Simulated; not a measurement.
**SiH3+ (triplet): correlated methods under varied settings at distance Si1–H2 = 2.073 Å**

What do other methods and options give for SiH3+ (triplet) at this geometry, and how long do they take?

Computed with an electronic-structure code, Gaussian basis. Level: the settings change from run to run.

15 further runs of the same task are left out: 11 that didn't finish, 4 set aside as unsound or not needed.

## (1) The geometry

The geometry derives from a PBE0/def2-TZVP stationary point (not a proven minimum). One bond is set to the value named and the two fragments are kept rigid.

4 atoms, charge 1, spin multiplicity 3.

Atoms are counted from 1 here; the program's logs count them from 0.

Bond lengths: Si1–H3 1.694 Å, Si1–H4 1.694 Å. Angles: H3–Si1–H4 30.1°.

Geometry (Å):

```xyz
4
H3Si
Si    0.0000    0.0840   -0.0693
H     0.0000   -1.7124   -1.1039
H     0.4393   -0.3135    1.5177
H    -0.4393   -0.3135    1.5177
```

## (2) BCCD on ROHF/cc-pVDZ

in.yaml

```yaml
crystal:
  periodic: [false, false, false]
  atoms:
    - {symbol: Si, position_ang: [0.000000, 0.083955, -0.069321]}
    - {symbol: H, position_ang: [0.000000, -1.712437, -1.103876]}
    - {symbol: H, position_ang: [0.439321, -0.313457, 1.517733]}
    - {symbol: H, position_ang: [-0.439321, -0.313457, 1.517733]}
basis:
  gaussian: {orbitals: cc-pVDZ, fitting: {mean_field: def2-universal-jkfit}}
total_charge: 1
magnetization: {spin_polarized: false, initial_magnetization: 2}
correlation: {method: bccd, electrons: outside_noble_gas}
scf: {lower_state_search: light}
```

Command:

```console
$ dft run in.yaml --threads 1 --pin off --events-out ev --progress --plain --max-ram 2393MiB
```

Standard output, cut to the lines that bear on the results:

```text
Functional definition: HF
  name "HF"
  cite "Fock, Z. Phys. 61, 126 (1930) doi:10.1007/BF01340294"
  parent pbe
[...]
182 factors; integrals over basis functions are off by at most 5.4e-1 eV
[...]
mean field -7896.42893549 eV, -290.1884109875 hartree, gradient 1.8e-6 eV, S^2 2.000000; 2 other end points of the search recorded, 0 dependent functions left out
determinant -7896.42893549 eV, -290.1884109875 hartree, with singles and doubles -7899.62565408 eV, -290.3058882290 hartree
determinant -7894.05242528 eV, -290.1010758480 hartree, with singles and doubles -7896.96272082 eV, -290.2080272366 hartree
5 core orbitals not correlated: weight in the atoms' cores, before any rotation towards them, 1.000 or more for the frozen orbitals, at most 0.000 for the correlated occupied ones
reference -7896.42893549 eV, -290.1884109875 hartree; 4, 2 occupied and 24, 26 virtual orbitals, 182 factors
second order -2.20493381 eV of doubles, -0.13070144 eV of singles
cycle   1  -3.22623748 eV  change   -3.0e-2 eV  update   2.0e-2
[...]
cycle  12  -3.19708005 eV  change   -2.4e-6 eV  update   2.7e-6
Total energy: -7899.62601554 eV, -290.3059015122 hartree
```

Wall time 0.6 s (1 thread of AMD EPYC 7R43, shared host).

From the report: correlation -3.1971 eV; largest double amplitude 0.13.

## (3) CISDT/cc-pVDZ

in.yaml

```yaml
crystal:
  periodic: [false, false, false]
  atoms:
    - {symbol: Si, position_ang: [0.000000, 0.083955, -0.069321]}
    - {symbol: H, position_ang: [0.000000, -1.712437, -1.103876]}
    - {symbol: H, position_ang: [0.439321, -0.313457, 1.517733]}
    - {symbol: H, position_ang: [-0.439321, -0.313457, 1.517733]}
basis:
  gaussian: {orbitals: cc-pVDZ, point_charges: [{charge: -0.50, position_ang: [5.141, -0.889, -0.683]}]}
total_charge: 1
magnetization: {spin_polarized: false, initial_magnetization: 2}
correlation: {active_space: {ras: {orbitals: [2, 2, 24], electrons: 6, max_holes: 3, max_particles: 3}, fixed_orbitals: true}}
scf: {lower_state_search: full}
```

Launched as before.

Standard output:

```text
Functional definition: HF
  name "HF"
  cite "Fock, Z. Phys. 61, 126 (1930) doi:10.1007/BF01340294"
  parent pbe
  exchange = exact_x
  correlation = 0
316 factors; integrals over basis functions are off by at most 1.2e-3 eV
mean field evaluation 1: about -7897.1495 eV, gradient 7.4e0 eV
mean field evaluation 2: about -7897.1518 eV, gradient 7.4e0 eV
mean field evaluation 4: about -7897.6848 eV, gradient 6.6e-1 eV
mean field evaluation 8: about -7897.6973 eV, gradient 3.0e-1 eV
mean field evaluation 16: about -7897.7547 eV, gradient 1.6e-4 eV
mean field evaluation 32: about -7897.6774 eV, gradient 2.1e-1 eV
mean field evaluation 64: about -7897.5620 eV, gradient 2.5e0 eV
mean field -7897.75469665 eV, -290.2371318116 hartree, gradient 1.6e-6 eV, S^2 2.000000; 4 other end points of the search recorded, 0 dependent functions left out
reference -7897.75469665 eV, -290.2371318116 hartree; 9, 7 occupied and 24, 26 virtual orbitals, 316 factors
state -7901.00160355 eV, -290.3564534392 hartree
Total energy: -7901.00160355 eV, -290.3564534392 hartree
```

Run time: 1 s. Hardware: 1 thread of AMD EPYC 7R43, shared host.

From the report: 337,808 determinants.

## (4) NEVPT4(SD)(6,4)/cc-pVDZ

in.yaml

```yaml
crystal:
  periodic: [false, false, false]
  atoms:
    - {symbol: Si, position_ang: [0.000000, 0.083955, -0.069321]}
    - {symbol: H, position_ang: [0.000000, -1.712437, -1.103876]}
    - {symbol: H, position_ang: [0.439321, -0.313457, 1.517733]}
    - {symbol: H, position_ang: [-0.439321, -0.313457, 1.517733]}
basis:
  gaussian: {orbitals: cc-pVDZ}
total_charge: 1
magnetization: {spin_polarized: false, initial_magnetization: 2}
correlation: {method: fic_nevpt4_sd, electrons: outside_noble_gas, active_space: {window: {electrons: 6, orbitals: 4}}}
```

Same command.

Standard output:

```text
Functional definition: HF
  name "HF"
  cite "Fock, Z. Phys. 61, 126 (1930) doi:10.1007/BF01340294"
  parent pbe
  exchange = exact_x
  correlation = 0
316 factors; integrals over basis functions are off by at most 1.4e-3 eV
mean field evaluation 1: about -7895.8307 eV, gradient 7.4e0 eV
mean field evaluation 2: about -7895.8330 eV, gradient 7.3e0 eV
mean field evaluation 4: about -7896.3619 eV, gradient 6.4e-1 eV
mean field evaluation 8: about -7896.3762 eV, gradient 3.0e-1 eV
mean field evaluation 16: about -7896.4287 eV, gradient 1.7e-4 eV
mean field -7896.42870606 eV, -290.1884025559 hartree, gradient 2.2e-6 eV, S^2 2.000000; 0 other end points of the search recorded, 0 dependent functions left out
reference -7896.42870606 eV, -290.1884025559 hartree; 9, 7 occupied and 24, 26 virtual orbitals, 316 factors
state -7896.42870606 eV, -290.1884025559 hartree
state -7896.42870606 eV, -290.1884025559 hartree; corrected -7899.46134777 eV, -290.2998500834 hartree
Total energy: -7899.46134777 eV, -290.2998500834 hartree
```

It took 0.36 s on 1 thread of AMD EPYC 7R43, shared host.

From the report: 6 determinants; active occupations 2.00, 2.00, 1.00, 1.00.

## (5) NEVPT2(2,8)/cc-pVDZ

Changes to in.yaml since step 4:

```diff
@@ -11,2 +11,3 @@
 magnetization: {spin_polarized: false, initial_magnetization: 2}
-correlation: {method: fic_nevpt4_sd, electrons: outside_noble_gas, active_space: {window: {electrons: 6, orbitals: 4}}}
+hamiltonian: {pseudopotentials: {relativity: scalar}}
+correlation: {method: sc_nevpt2, electrons: all, active_space: {window: {electrons: 2, orbitals: 8}, states: [{multiplicity: 3, weights: [1, 1]}]}}
```

The command is unchanged.

Standard output:

```text
Functional definition: HF
  name "HF"
  cite "Fock, Z. Phys. 61, 126 (1930) doi:10.1007/BF01340294"
  parent pbe
  exchange = exact_x
  correlation = 0
618 factors; integrals over basis functions are off by at most 1.9e-7 eV
mean field evaluation 1: about -7910.6025 eV, gradient 7.3e0 eV
mean field evaluation 2: about -7910.6048 eV, gradient 7.3e0 eV
mean field evaluation 4: about -7911.1369 eV, gradient 6.7e-1 eV
mean field evaluation 8: about -7911.1493 eV, gradient 3.4e-1 eV
mean field evaluation 16: about -7911.2101 eV, gradient 1.6e-6 eV
mean field -7911.21010325 eV, -290.7316088837 hartree, gradient 1.6e-6 eV, S^2 2.000000; 0 other end points of the search recorded, 0 dependent functions left out
reference -7911.21010325 eV, -290.7316088837 hartree; 9, 7 occupied and 24, 26 virtual orbitals, 618 factors
state -7911.22458308 eV, -290.7321410077 hartree
state -7908.82756677 eV, -290.6440522829 hartree
state -7911.22458308 eV, -290.7321410077 hartree; corrected -7913.51687485 eV, -290.8163811762 hartree
state -7908.82756677 eV, -290.6440522829 hartree; corrected -7911.00644491 eV, -290.7241245776 hartree
Total energy: -7912.26165988 eV, -290.7702528769 hartree
Relativity: scalar
```

Wall time 0.99 s (1 thread of AMD EPYC 7R43, shared host).

From the report: 30 determinants; active occupations (of the averaged states) 1.00, 0.50, 0.50, 0.00, 0.00, 0.00, 0.00, 0.00.

## (6) BCCD(T)/def2-mTZVP

in.yaml

```yaml
crystal:
  periodic: [false, false, false]
  atoms:
    - {symbol: Si, position_ang: [0.000000, 0.083955, -0.069321]}
    - {symbol: H, position_ang: [0.000000, -1.712437, -1.103876]}
    - {symbol: H, position_ang: [0.439321, -0.313457, 1.517733]}
    - {symbol: H, position_ang: [-0.439321, -0.313457, 1.517733]}
basis:
  gaussian: {orbitals: def2-mTZVP}
total_charge: 1
magnetization: {spin_polarized: false, initial_magnetization: 2}
hamiltonian: {xc: {name: B3LYP}}
correlation: {method: bccd_t, electrons: outside_noble_gas}
accuracy: high
```

Same command.

Standard output, cut to the lines that bear on the results:

```text
Functional definition: B3LYP
  name "B3LYP"
  cite "Stephens, Devlin, Chabalowski & Frisch, J. Phys. Chem. 98, 11623 (1994) doi:10.1021/j100096a001"
  cite "Becke, Phys. Rev. A 38, 3098 (1988) doi:10.1103/PhysRevA.38.3098"
  cite "Lee, Yang & Parr, Phys. Rev. B 37, 785 (1988) doi:10.1103/PhysRevB.37.785"
  cite "Vosko, Wilk & Nusair, Can. J. Phys. 58, 1200 (1980) doi:10.1139/p80-159"
[...]
555 factors; integrals over basis functions are off by at most 4.0e-9 eV
[...]
mean field -7912.94405284 eV, -290.7953303559 hartree, gradient 5.2e-9 eV, S^2 2.000000; 0 other end points of the search recorded, 0 dependent functions left out
[...]
5 core orbitals not correlated: weight in the atoms' cores, before any rotation towards them, 1.000 or more for the frozen orbitals, at most 0.000 for the correlated occupied ones
reference -7895.79056282 eV, -290.1649512247 hartree; 4, 2 occupied and 22, 24 virtual orbitals, 555 factors
second order -1.99513907 eV of doubles, -0.28906071 eV of singles
cycle   1  -2.73826322 eV  change   -4.5e-1 eV  update   6.6e-2
[...]
cycle  27  -2.96404898 eV  change   3.4e-10 eV  update  2.7e-10
perturbative correction -0.06385615 eV, -0.0023466703 hartree
Total energy: -7898.81846796 eV, -290.2762246860 hartree
```

Run time: 1.8 s. Hardware: 1 thread of AMD EPYC 7R43, shared host.

From the report: correlation -3.0279 eV; largest double amplitude 0.14.

## (7) BCCD(T) on UHF/6-31++G**

Changes to in.yaml since step 6:

```diff
@@ -8,7 +8,7 @@
 basis:
-  gaussian: {orbitals: def2-mTZVP}
+  gaussian: {orbitals: "6-31++G**"}
 total_charge: 1
-magnetization: {spin_polarized: false, initial_magnetization: 2}
-hamiltonian: {xc: {name: B3LYP}}
+magnetization: {spin_polarized: true, initial_magnetization: 2}
 correlation: {method: bccd_t, electrons: outside_noble_gas}
-accuracy: high
+scf: {lower_state_search: off}
+output: {forces: true}
```

Same command.

Standard output, cut to the lines that bear on the results:

```text
Functional definition: HF
  name "HF"
  cite "Fock, Z. Phys. 61, 126 (1930) doi:10.1007/BF01340294"
  parent pbe
[...]
362 factors; integrals over basis functions are off by at most 1.2e-3 eV
[...]
mean field -7896.24372251 eV, -290.1816045359 hartree, gradient 7.7e-6 eV, S^2 2.108352; 0 other end points of the search recorded, 0 dependent functions left out
5 core orbitals not correlated: weight in the atoms' cores, before any rotation towards them, 1.000 or more for the frozen orbitals, at most 0.000 for the correlated occupied ones
reference -7896.24372251 eV, -290.1816045359 hartree; 4, 2 occupied and 32, 34 virtual orbitals, 362 factors
second order -1.92977525 eV of doubles, -0.00000000 eV of singles
cycle   1  -2.37843071 eV  change   -4.5e-1 eV  update   6.6e-2
[...]
cycle  15  -2.69577448 eV  change    2.1e-7 eV  update   6.8e-7
perturbative correction -0.07073378 eV, -0.0025994185 hartree
[...]
Total energy: -7899.01023077 eV, -290.2832718393 hartree
Atom 0 at     0.000000     0.083955    -0.069321 Å, force     0.000000    -1.315359    -1.667792 eV/Å
Atom 1 at     0.000000    -1.712437    -1.103876 Å, force     0.000000     1.564092     0.965054 eV/Å
Atom 2 at     0.439321    -0.313457     1.517733 Å, force    -0.838394    -0.124367     0.351369 eV/Å
Atom 3 at    -0.439321    -0.313457     1.517733 Å, force     0.838394    -0.124367     0.351369 eV/Å
Dipole moment:    -0.000000    -0.130316     0.227771 e Å
Checks for a lower state left out: starts, cluster_reference, orbital_swaps, neighbouring_geometries, increment
```

It took 1.5 s on 1 thread of AMD EPYC 7R43, shared host.

From the report: ⟨S²⟩ of the determinant 2.108 (pure triplet: 2.00); correlation -2.7665 eV; largest double amplitude 0.13.

## (8) HF/def2-SVPD

in.yaml

```yaml
crystal:
  periodic: [false, false, false]
  atoms:
    - {symbol: Si, position_ang: [0.000000, 0.083955, -0.069321]}
    - {symbol: H, position_ang: [0.000000, -1.712437, -1.103876]}
    - {symbol: H, position_ang: [0.439321, -0.313457, 1.517733]}
    - {symbol: H, position_ang: [-0.439321, -0.313457, 1.517733]}
basis:
  gaussian: {orbitals: def2-SVPD}
total_charge: 1
magnetization: {spin_polarized: false, initial_magnetization: 2}
hamiltonian: {xc: hf}
output: {orbitals: {seedname: orbitals}}
```

Same command.

Standard output:

```text
Functional definition: HF
  name "HF"
  cite "Fock, Z. Phys. 61, 126 (1930) doi:10.1007/BF01340294"
  parent pbe
  exchange = exact_x
  correlation = 0
474 factors; their error is unknown
mean field evaluation 1: about -7893.0281 eV, gradient 7.4e0 eV
mean field evaluation 2: about -7893.5183 eV, gradient 2.3e0 eV
mean field evaluation 4: about -7893.5729 eV, gradient 2.6e-1 eV
mean field evaluation 8: about -7893.5770 eV, gradient 2.1e-1 eV
mean field evaluation 16: about -7893.0281 eV, gradient 7.4e0 eV
mean field -7893.91066223 eV, -290.0958661520 hartree, gradient 2.1e-5 eV, S^2 2.000000; 0 other end points of the search recorded, 0 dependent functions left out
reference -7893.91066223 eV, -290.0958661520 hartree; 9, 7 occupied and 39, 41 virtual orbitals, 474 factors
Total energy: -7893.91066223 eV, -290.0958661520 hartree
```

It took 0.15 s on 1 thread of AMD EPYC 7R43, shared host.

## (9) NEVPT4(SD)(4,7)/def2-mTZVP

Changes to in.yaml since step 8:

```diff
@@ -8,6 +8,5 @@
 basis:
-  gaussian: {orbitals: def2-SVPD}
+  gaussian: {orbitals: def2-mTZVP}
 total_charge: 1
 magnetization: {spin_polarized: false, initial_magnetization: 2}
-hamiltonian: {xc: hf}
-output: {orbitals: {seedname: orbitals}}
+correlation: {method: fic_nevpt4_sd, electrons: outside_noble_gas, active_space: {window: {electrons: 4, orbitals: 7}}}
```

Launched as before.

Standard output:

```text
Functional definition: HF
  name "HF"
  cite "Fock, Z. Phys. 61, 126 (1930) doi:10.1007/BF01340294"
  parent pbe
  exchange = exact_x
  correlation = 0
292 factors; integrals over basis functions are off by at most 9.8e-4 eV
mean field evaluation 1: about -7895.4320 eV, gradient 7.5e0 eV
mean field evaluation 2: about -7895.4318 eV, gradient 7.5e0 eV
mean field evaluation 4: about -7895.9875 eV, gradient 7.9e-1 eV
mean field evaluation 8: about -7895.9990 eV, gradient 2.9e-1 eV
mean field evaluation 16: about -7896.0646 eV, gradient 1.5e-3 eV
mean field -7896.06463034 eV, -290.1750230203 hartree, gradient 4.3e-6 eV, S^2 2.000000; 0 other end points of the search recorded, 0 dependent functions left out
reference -7896.06463034 eV, -290.1750230203 hartree; 9, 7 occupied and 22, 24 virtual orbitals, 292 factors
state -7897.46041094 eV, -290.2263170112 hartree
state -7897.46041094 eV, -290.2263170112 hartree; corrected -7898.83017766 eV, -290.2766550097 hartree
Total energy: -7898.83017766 eV, -290.2766550097 hartree
```

Wall time 1.8 s (1 thread of AMD EPYC 7R43, shared host).

From the report: 216 determinants; active occupations 1.90, 1.00, 0.99, 0.07, 0.02, 0.01, 0.00.

## (10) BCCD(T) on ROHF/cc-pVDZ

Changes to in.yaml since step 9:

```diff
@@ -8,5 +8,8 @@
 basis:
-  gaussian: {orbitals: def2-mTZVP}
+  gaussian: {orbitals: cc-pVDZ}
 total_charge: 1
 magnetization: {spin_polarized: false, initial_magnetization: 2}
-correlation: {method: fic_nevpt4_sd, electrons: outside_noble_gas, active_space: {window: {electrons: 4, orbitals: 7}}}
+correlation: {method: bccd_t, electrons: valence}
+accuracy: high
+scf: {lower_state_search: off}
+output: {forces: true}
```

Launched as before.

Standard output, cut to the lines that bear on the results:

```text
Functional definition: HF
  name "HF"
  cite "Fock, Z. Phys. 61, 126 (1930) doi:10.1007/BF01340294"
  parent pbe
[...]
685 factors; integrals over basis functions are off by at most 3.5e-9 eV
[...]
mean field -7896.42873072 eV, -290.1884034622 hartree, gradient 3.8e-8 eV, S^2 2.000000; 0 other end points of the search recorded, 0 dependent functions left out
5 core orbitals not correlated: weight in the atoms' cores, before any rotation towards them, 1.000 or more for the frozen orbitals, at most 0.000 for the correlated occupied ones
reference -7896.42873072 eV, -290.1884034622 hartree; 4, 2 occupied and 24, 26 virtual orbitals, 685 factors
second order -2.20937096 eV of doubles, -0.13058845 eV of singles
cycle   1  -2.89782874 eV  change   -5.5e-1 eV  update   7.3e-2
[...]
cycle  28  -3.19853616 eV  change   3.3e-10 eV  update  2.4e-10
perturbative correction -0.07630680 eV, -0.0028042231 hartree
[...]
Total energy: -7899.70357367 eV, -290.3087517210 hartree
Atom 0 at     0.000000     0.083955    -0.069321 Å, force    -0.000000    -1.213758    -2.086989 eV/Å
Atom 1 at     0.000000    -1.712437    -1.103876 Å, force     0.000000     1.575637     0.982866 eV/Å
Atom 2 at     0.439321    -0.313457     1.517733 Å, force    -0.319879    -0.180939     0.552062 eV/Å
Atom 3 at    -0.439321    -0.313457     1.517733 Å, force     0.319879    -0.180939     0.552062 eV/Å
Dipole moment:    -0.000000    -0.154919     0.217250 e Å
Checks for a lower state left out: starts, cluster_reference, orbital_swaps, neighbouring_geometries, increment
```

It took 2 s on 1 thread of AMD EPYC 7R43, shared host.

From the report: correlation -3.2748 eV; largest double amplitude 0.13.

## (11) The runs in one table

Where basis and cores are those of an earlier FCI/cc-pVDZ run (-7899.7330 eV), and the state is the same kind, the miss against it is given.

```csv
level,correlated,functions,energy (eV),from FCI (meV),time
BCCD on ROHF/cc-pVDZ,outside noble gas,33,-7899.6260,107.0,0.6 s
CISDT/cc-pVDZ (beside a point charge),valence,33,-7901.0016,,1 s
"NEVPT4(SD)(6,4)/cc-pVDZ",outside noble gas,33,-7899.4613,271.7,0.36 s
"NEVPT2(2,8)/cc-pVDZ (mean of several states, relativity set)",all,33,-7912.2617,,0.99 s
BCCD(T)/def2-mTZVP (on B3LYP orbitals),outside noble gas,31,-7898.8185,,1.8 s
BCCD(T) on UHF/6-31++G**,outside noble gas,41,-7899.0102,,1.5 s
HF/def2-SVPD,,48,-7893.9107,,0.15 s
"NEVPT4(SD)(4,7)/def2-mTZVP",outside noble gas,31,-7898.8302,,1.8 s
BCCD(T) on ROHF/cc-pVDZ,valence,33,-7899.7036,29.4,2 s
```

## (12) Results

```
quantity                         value
    runs                             9
quickest          HF/def2-SVPD, 0.15 s
 slowest  BCCD(T) on ROHF/cc-pVDZ, 2 s
```

Total energies in different bases, with other cores or another treatment of relativity can't be set against each other. BCCD(T) on ROHF/cc-pVDZ took 13 times as long as HF/def2-SVPD; the jobs differ in more than the method. Among the correlated runs with a miss given, it spans +29 to +272 meV.
